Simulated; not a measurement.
# BH₃Cl (doublet): B3LYP, BHLYP, wB97M-V over a scan of the distance B1–H4 along a hydrogen transfer, cc-pVDZ, part 2 of 3

Gaussian basis; cc-pVDZ, all electrons in the functionals.

### Step 11. BHLYP, 1.110 Å

Input file in.yaml:

```yaml
crystal:
  periodic: [false, false, false]
  atoms:
    - {symbol: B, position_ang: [-2.051191, 0.000000, 0.000000]}
    - {symbol: H, position_ang: [-2.647924, 1.033571, 0.000000]}
    - {symbol: H, position_ang: [-2.647924, -1.033571, 0.000000]}
    - {symbol: H, position_ang: [-0.941191, 0.000000, 0.000000]}
    - {symbol: Cl, position_ang: [0.802809, 0.000000, 0.000000]}
basis:
  gaussian: {orbitals: cc-pVDZ}
magnetization: {spin_polarized: true, initial_magnetization: 1}
hamiltonian: {xc: {name: BHLYP}}
```

The run is started by

```sh
$ dft run in.yaml --threads 1 --pin off --events-out ev --progress --plain --max-ram 2393MiB
```

What it wrote, shortened:

```text
Functional definition: BHLYP
  name "BHLYP"
  cite "Becke, J. Chem. Phys. 98, 1372 (1993) doi:10.1063/1.464304"
  cite "Becke, Phys. Rev. A 38, 3098 (1988) doi:10.1103/PhysRevA.38.3098"
  cite "Lee, Yang & Parr, Phys. Rev. B 37, 785 (1988) doi:10.1103/PhysRevB.37.785"
[...]
457 factors; integrals over basis functions are off by at most 1.1e-3 eV
[...]
mean field -13244.54128738 eV, -486.7279148388 hartree, gradient 8.9e-6 eV, S^2 0.755311; 2 other end points of the search recorded, 0 dependent functions left out
reference -13244.54142451 eV, -486.7279198780 hartree; 13, 12 occupied and 34, 35 virtual orbitals, 457 factors
Total energy: -13244.54142451 eV, -486.7279198780 hartree
```

It took 1.4 s on 1 thread of Arm Neoverse V1, shared host.

From the report: ⟨S²⟩ of the determinant 0.755 (pure doublet: 0.75).

### Step 12. BHLYP, 1.194 Å

Input file in.yaml:

```yaml
crystal:
  periodic: [false, false, false]
  atoms:
    - {symbol: B, position_ang: [-2.052898, 0.000000, 0.000000]}
    - {symbol: H, position_ang: [-2.649631, 1.033571, 0.000000]}
    - {symbol: H, position_ang: [-2.649631, -1.033571, 0.000000]}
    - {symbol: H, position_ang: [-0.859433, 0.000000, 0.000000]}
    - {symbol: Cl, position_ang: [0.801102, 0.000000, 0.000000]}
basis:
  gaussian: {orbitals: cc-pVDZ}
magnetization: {spin_polarized: true, initial_magnetization: 1}
hamiltonian: {xc: {name: BHLYP}}
```

Launched as before.

What it wrote, shortened:

```text
Functional definition: BHLYP
  name "BHLYP"
  cite "Becke, J. Chem. Phys. 98, 1372 (1993) doi:10.1063/1.464304"
  cite "Becke, Phys. Rev. A 38, 3098 (1988) doi:10.1103/PhysRevA.38.3098"
  cite "Lee, Yang & Parr, Phys. Rev. B 37, 785 (1988) doi:10.1103/PhysRevB.37.785"
[...]
457 factors; integrals over basis functions are off by at most 1.2e-3 eV
[...]
mean field -13244.67974125 eV, -486.7330029247 hartree, gradient 6.3e-5 eV, S^2 0.756528; 1 other end points of the search recorded, 0 dependent functions left out
reference -13244.67987823 eV, -486.7330079584 hartree; 13, 12 occupied and 34, 35 virtual orbitals, 457 factors
Total energy: -13244.67987823 eV, -486.7330079584 hartree
```

Run time: 1.4 s. Hardware: 1 thread of Arm Neoverse V1, shared host.

From the report: ⟨S²⟩ of the determinant 0.757 (pure doublet: 0.75).

### Step 13. BHLYP, 1.238 Å

Input file in.yaml:

```yaml
crystal:
  periodic: [false, false, false]
  atoms:
    - {symbol: B, position_ang: [-2.053809, 0.000000, 0.000000]}
    - {symbol: H, position_ang: [-2.650542, 1.033571, 0.000000]}
    - {symbol: H, position_ang: [-2.650542, -1.033571, 0.000000]}
    - {symbol: H, position_ang: [-0.815809, 0.000000, 0.000000]}
    - {symbol: Cl, position_ang: [0.800191, 0.000000, 0.000000]}
basis:
  gaussian: {orbitals: cc-pVDZ}
magnetization: {spin_polarized: true, initial_magnetization: 1}
hamiltonian: {xc: {name: BHLYP}}
```

The command is unchanged.

What it wrote, shortened:

```text
Functional definition: BHLYP
  name "BHLYP"
  cite "Becke, J. Chem. Phys. 98, 1372 (1993) doi:10.1063/1.464304"
  cite "Becke, Phys. Rev. A 38, 3098 (1988) doi:10.1103/PhysRevA.38.3098"
  cite "Lee, Yang & Parr, Phys. Rev. B 37, 785 (1988) doi:10.1103/PhysRevB.37.785"
[...]
457 factors; integrals over basis functions are off by at most 1.2e-3 eV
[...]
mean field -13244.69183069 eV, -486.7334472034 hartree, gradient 7.3e-5 eV, S^2 0.757262; 0 other end points of the search recorded, 0 dependent functions left out
reference -13244.69196770 eV, -486.7334522383 hartree; 13, 12 occupied and 34, 35 virtual orbitals, 457 factors
Total energy: -13244.69196770 eV, -486.7334522383 hartree
```

Wall time 1.3 s (1 thread of Arm Neoverse V1, shared host).

From the report: ⟨S²⟩ of the determinant 0.757 (pure doublet: 0.75).

From 1.194 Å: -1.2 kJ/mol.

### Step 14. BHLYP, 1.282 Å

Input file in.yaml:

```yaml
crystal:
  periodic: [false, false, false]
  atoms:
    - {symbol: B, position_ang: [-2.054708, 0.000000, 0.000000]}
    - {symbol: H, position_ang: [-2.651442, 1.033571, 0.000000]}
    - {symbol: H, position_ang: [-2.651442, -1.033571, 0.000000]}
    - {symbol: H, position_ang: [-0.772708, 0.000000, 0.000000]}
    - {symbol: Cl, position_ang: [0.799292, 0.000000, 0.000000]}
basis:
  gaussian: {orbitals: cc-pVDZ}
magnetization: {spin_polarized: true, initial_magnetization: 1}
hamiltonian: {xc: {name: BHLYP}}
```

Same command.

What it wrote, shortened:

```text
Functional definition: BHLYP
  name "BHLYP"
  cite "Becke, J. Chem. Phys. 98, 1372 (1993) doi:10.1063/1.464304"
  cite "Becke, Phys. Rev. A 38, 3098 (1988) doi:10.1103/PhysRevA.38.3098"
  cite "Lee, Yang & Parr, Phys. Rev. B 37, 785 (1988) doi:10.1103/PhysRevB.37.785"
[...]
455 factors; integrals over basis functions are off by at most 1.6e-3 eV
[...]
mean field -13244.67745408 eV, -486.7329188725 hartree, gradient 7.8e-5 eV, S^2 0.757944; 0 other end points of the search recorded, 0 dependent functions left out
reference -13244.67759122 eV, -486.7329239125 hartree; 13, 12 occupied and 34, 35 virtual orbitals, 455 factors
Total energy: -13244.67759122 eV, -486.7329239125 hartree
```

Wall time 1.3 s (1 thread of Arm Neoverse V1, shared host).

From the report: ⟨S²⟩ of the determinant 0.758 (pure doublet: 0.75).

From 1.194 Å: +0.2 kJ/mol.

### Step 15. BHLYP, 1.327 Å

Input file in.yaml:

```yaml
crystal:
  periodic: [false, false, false]
  atoms:
    - {symbol: B, position_ang: [-2.055629, 0.000000, 0.000000]}
    - {symbol: H, position_ang: [-2.652362, 1.033571, 0.000000]}
    - {symbol: H, position_ang: [-2.652362, -1.033571, 0.000000]}
    - {symbol: H, position_ang: [-0.728629, 0.000000, 0.000000]}
    - {symbol: Cl, position_ang: [0.798371, 0.000000, 0.000000]}
basis:
  gaussian: {orbitals: cc-pVDZ}
magnetization: {spin_polarized: true, initial_magnetization: 1}
hamiltonian: {xc: {name: BHLYP}}
```

The command is unchanged.

What it wrote, shortened:

```text
Functional definition: BHLYP
  name "BHLYP"
  cite "Becke, J. Chem. Phys. 98, 1372 (1993) doi:10.1063/1.464304"
  cite "Becke, Phys. Rev. A 38, 3098 (1988) doi:10.1103/PhysRevA.38.3098"
  cite "Lee, Yang & Parr, Phys. Rev. B 37, 785 (1988) doi:10.1103/PhysRevB.37.785"
[...]
455 factors; integrals over basis functions are off by at most 1.4e-3 eV
[...]
mean field -13244.64558013 eV, -486.7317475264 hartree, gradient 7.8e-5 eV, S^2 0.758465; 0 other end points of the search recorded, 0 dependent functions left out
reference -13244.64571752 eV, -486.7317525756 hartree; 13, 12 occupied and 34, 35 virtual orbitals, 455 factors
Total energy: -13244.64571752 eV, -486.7317525756 hartree
```

Run time: 1.3 s. Hardware: 1 thread of Arm Neoverse V1, shared host.

From the report: ⟨S²⟩ of the determinant 0.758 (pure doublet: 0.75).

From 1.194 Å: +3.3 kJ/mol.

### Step 16. BHLYP, 1.371 Å

Input file in.yaml:

```yaml
crystal:
  periodic: [false, false, false]
  atoms:
    - {symbol: B, position_ang: [-2.056528, 0.000000, 0.000000]}
    - {symbol: H, position_ang: [-2.653262, 1.033571, 0.000000]}
    - {symbol: H, position_ang: [-2.653262, -1.033571, 0.000000]}
    - {symbol: H, position_ang: [-0.685528, 0.000000, 0.000000]}
    - {symbol: Cl, position_ang: [0.797472, 0.000000, 0.000000]}
basis:
  gaussian: {orbitals: cc-pVDZ}
magnetization: {spin_polarized: true, initial_magnetization: 1}
hamiltonian: {xc: {name: BHLYP}}
```

The command is unchanged.

What it wrote, shortened:

```text
Functional definition: BHLYP
  name "BHLYP"
  cite "Becke, J. Chem. Phys. 98, 1372 (1993) doi:10.1063/1.464304"
  cite "Becke, Phys. Rev. A 38, 3098 (1988) doi:10.1103/PhysRevA.38.3098"
  cite "Lee, Yang & Parr, Phys. Rev. B 37, 785 (1988) doi:10.1103/PhysRevB.37.785"
[...]
455 factors; integrals over basis functions are off by at most 1.2e-3 eV
[...]
mean field -13244.60468054 eV, -486.7302444944 hartree, gradient 7.1e-5 eV, S^2 0.758665; 0 other end points of the search recorded, 0 dependent functions left out
reference -13244.60481829 eV, -486.7302495567 hartree; 13, 12 occupied and 34, 35 virtual orbitals, 455 factors
Total energy: -13244.60481829 eV, -486.7302495567 hartree
```

Wall time 1.3 s (1 thread of Arm Neoverse V1, shared host).

From the report: ⟨S²⟩ of the determinant 0.759 (pure doublet: 0.75).

From 1.194 Å: +7.2 kJ/mol.

### Step 17. BHLYP, 1.415 Å

Input file in.yaml:

```yaml
crystal:
  periodic: [false, false, false]
  atoms:
    - {symbol: B, position_ang: [-2.057428, 0.000000, 0.000000]}
    - {symbol: H, position_ang: [-2.654162, 1.033571, 0.000000]}
    - {symbol: H, position_ang: [-2.654162, -1.033571, 0.000000]}
    - {symbol: H, position_ang: [-0.642428, 0.000000, 0.000000]}
    - {symbol: Cl, position_ang: [0.796572, 0.000000, 0.000000]}
basis:
  gaussian: {orbitals: cc-pVDZ}
magnetization: {spin_polarized: true, initial_magnetization: 1}
hamiltonian: {xc: {name: BHLYP}}
```

Same command.

What it wrote, shortened:

```text
Functional definition: BHLYP
  name "BHLYP"
  cite "Becke, J. Chem. Phys. 98, 1372 (1993) doi:10.1063/1.464304"
  cite "Becke, Phys. Rev. A 38, 3098 (1988) doi:10.1103/PhysRevA.38.3098"
  cite "Lee, Yang & Parr, Phys. Rev. B 37, 785 (1988) doi:10.1103/PhysRevB.37.785"
[...]
455 factors; integrals over basis functions are off by at most 1.1e-3 eV
[...]
mean field -13244.55806892 eV, -486.7285315491 hartree, gradient 6.1e-5 eV, S^2 0.758467; 0 other end points of the search recorded, 0 dependent functions left out
reference -13244.55820713 eV, -486.7285366280 hartree; 13, 12 occupied and 34, 35 virtual orbitals, 455 factors
Total energy: -13244.55820713 eV, -486.7285366280 hartree
```

It took 1.3 s on 1 thread of Arm Neoverse V1, shared host.

From the report: ⟨S²⟩ of the determinant 0.758 (pure doublet: 0.75).

From 1.194 Å: +11.7 kJ/mol.

### Step 18. BHLYP, 1.460 Å

Input file in.yaml:

```yaml
crystal:
  periodic: [false, false, false]
  atoms:
    - {symbol: B, position_ang: [-2.058349, 0.000000, 0.000000]}
    - {symbol: H, position_ang: [-2.655082, 1.033571, 0.000000]}
    - {symbol: H, position_ang: [-2.655082, -1.033571, 0.000000]}
    - {symbol: H, position_ang: [-0.598349, 0.000000, 0.000000]}
    - {symbol: Cl, position_ang: [0.795651, 0.000000, 0.000000]}
basis:
  gaussian: {orbitals: cc-pVDZ}
magnetization: {spin_polarized: true, initial_magnetization: 1}
hamiltonian: {xc: {name: BHLYP}}
```

Launched as before.

What it wrote, shortened:

```text
Functional definition: BHLYP
  name "BHLYP"
  cite "Becke, J. Chem. Phys. 98, 1372 (1993) doi:10.1063/1.464304"
  cite "Becke, Phys. Rev. A 38, 3098 (1988) doi:10.1103/PhysRevA.38.3098"
  cite "Lee, Yang & Parr, Phys. Rev. B 37, 785 (1988) doi:10.1103/PhysRevB.37.785"
[...]
455 factors; integrals over basis functions are off by at most 1.3e-3 eV
[...]
mean field -13244.50470325 eV, -486.7265703967 hartree, gradient 5.3e-5 eV, S^2 0.757852; 0 other end points of the search recorded, 0 dependent functions left out
reference -13244.50484197 eV, -486.7265754946 hartree; 13, 12 occupied and 34, 35 virtual orbitals, 455 factors
Total energy: -13244.50484197 eV, -486.7265754946 hartree
```

Run time: 1.3 s. Hardware: 1 thread of Arm Neoverse V1, shared host.

From the report: ⟨S²⟩ of the determinant 0.758 (pure doublet: 0.75).

From 1.194 Å: +16.9 kJ/mol.

### Step 19. BHLYP, 1.504 Å

Input file in.yaml:

```yaml
crystal:
  periodic: [false, false, false]
  atoms:
    - {symbol: B, position_ang: [-2.059248, 0.000000, 0.000000]}
    - {symbol: H, position_ang: [-2.655982, 1.033571, 0.000000]}
    - {symbol: H, position_ang: [-2.655982, -1.033571, 0.000000]}
    - {symbol: H, position_ang: [-0.555248, 0.000000, 0.000000]}
    - {symbol: Cl, position_ang: [0.794752, 0.000000, 0.000000]}
basis:
  gaussian: {orbitals: cc-pVDZ}
magnetization: {spin_polarized: true, initial_magnetization: 1}
hamiltonian: {xc: {name: BHLYP}}
```

Same command.

What it wrote, shortened:

```text
Functional definition: BHLYP
  name "BHLYP"
  cite "Becke, J. Chem. Phys. 98, 1372 (1993) doi:10.1063/1.464304"
  cite "Becke, Phys. Rev. A 38, 3098 (1988) doi:10.1103/PhysRevA.38.3098"
  cite "Lee, Yang & Parr, Phys. Rev. B 37, 785 (1988) doi:10.1103/PhysRevB.37.785"
[...]
456 factors; integrals over basis functions are off by at most 1.4e-3 eV
[...]
mean field -13244.44292939 eV, -486.7243002494 hartree, gradient 1.0e-5 eV, S^2 0.756949; 0 other end points of the search recorded, 0 dependent functions left out
reference -13244.44306864 eV, -486.7243053666 hartree; 13, 12 occupied and 34, 35 virtual orbitals, 456 factors
Total energy: -13244.44306864 eV, -486.7243053666 hartree
```

Wall time 1.3 s (1 thread of Arm Neoverse V1, shared host).

From the report: ⟨S²⟩ of the determinant 0.757 (pure doublet: 0.75).

From 1.194 Å: +22.8 kJ/mol.

### Step 20. wB97M-V, 1.110 Å

Input file in.yaml:

```yaml
crystal:
  periodic: [false, false, false]
  atoms:
    - {symbol: B, position_ang: [-2.051191, 0.000000, 0.000000]}
    - {symbol: H, position_ang: [-2.647924, 1.033571, 0.000000]}
    - {symbol: H, position_ang: [-2.647924, -1.033571, 0.000000]}
    - {symbol: H, position_ang: [-0.941191, 0.000000, 0.000000]}
    - {symbol: Cl, position_ang: [0.802809, 0.000000, 0.000000]}
basis:
  gaussian: {orbitals: cc-pVDZ}
magnetization: {spin_polarized: true, initial_magnetization: 1}
hamiltonian: {xc: {name: wB97M-V}}
output: {forces: true, orbitals: {seedname: orbitals}}
```

Launched as before.

What it wrote, shortened:

```text
Functional definition: wB97M-V
  name "wB97M-V"
  cite "Mardirossian & Head-Gordon, J. Chem. Phys. 144, 214110 (2016) doi:10.1063/1.4952647"
  cite "Becke, J. Chem. Phys. 107, 8554 (1997) doi:10.1063/1.475007"
  cite "Vydrov & Van Voorhis, J. Chem. Phys. 133, 244103 (2010) doi:10.1063/1.3521275"
  # Of w^i u^j: cxij and so on, Table III.
[...]
  gx(w, u) = 1 - cx + cx01*u + cx10*w
[...]
Atom 1 at    -2.647924     1.033571     0.000000 Å, force     0.106271     0.181882    -0.000000 eV/Å
Atom 2 at    -2.647924    -1.033571     0.000000 Å, force     0.106271    -0.181882     0.000000 eV/Å
Atom 3 at    -0.941191     0.000000     0.000000 Å, force     3.133308    -0.000000    -0.000000 eV/Å
Atom 4 at     0.802809     0.000000     0.000000 Å, force     0.751986     0.000000    -0.000000 eV/Å
Dipole moment:    -0.337264    -0.000000     0.000000 e Å
```

It took 6.5 s on 1 thread of Arm Neoverse V1, shared host.

From the report: ⟨S²⟩ of the determinant 0.752 (pure doublet: 0.75).

### Step 21. wB97M-V, 1.194 Å

Input file in.yaml:

```yaml
crystal:
  periodic: [false, false, false]
  atoms:
    - {symbol: B, position_ang: [-2.052898, 0.000000, 0.000000]}
    - {symbol: H, position_ang: [-2.649631, 1.033571, 0.000000]}
    - {symbol: H, position_ang: [-2.649631, -1.033571, 0.000000]}
    - {symbol: H, position_ang: [-0.859433, 0.000000, 0.000000]}
    - {symbol: Cl, position_ang: [0.801102, 0.000000, 0.000000]}
basis:
  gaussian: {orbitals: cc-pVDZ}
magnetization: {spin_polarized: true, initial_magnetization: 1}
hamiltonian: {xc: {name: wB97M-V}}
output: {orbitals: {seedname: orbitals}}
```

Launched as before.

What it wrote, shortened:

```text
Functional definition: wB97M-V
  name "wB97M-V"
  cite "Mardirossian & Head-Gordon, J. Chem. Phys. 144, 214110 (2016) doi:10.1063/1.4952647"
  cite "Becke, J. Chem. Phys. 107, 8554 (1997) doi:10.1063/1.475007"
  cite "Vydrov & Van Voorhis, J. Chem. Phys. 133, 244103 (2010) doi:10.1063/1.3521275"
  # Of w^i u^j: cxij and so on, Table III.
[...]
  gx(w, u) = 1 - cx + cx01*u + cx10*w
[...]
457 factors; integrals over basis functions are off by at most 1.2e-3 eV
145 factors; integrals over basis functions are off by at most 2.7e-5 eV
[...]
mean field -13243.38012077 eV, -486.6852427530 hartree, gradient 2.4e-5 eV, S^2 0.752732; 1 other end points of the search recorded, 0 dependent functions left out
reference -13243.38015247 eV, -486.6852439178 hartree; 13, 12 occupied and 34, 35 virtual orbitals, 457 factors
Total energy: -13243.38015247 eV, -486.6852439178 hartree
```

It took 5.5 s on 1 thread of Arm Neoverse V1, shared host.

From the report: ⟨S²⟩ of the determinant 0.753 (pure doublet: 0.75).

[end of part 2 of 3]
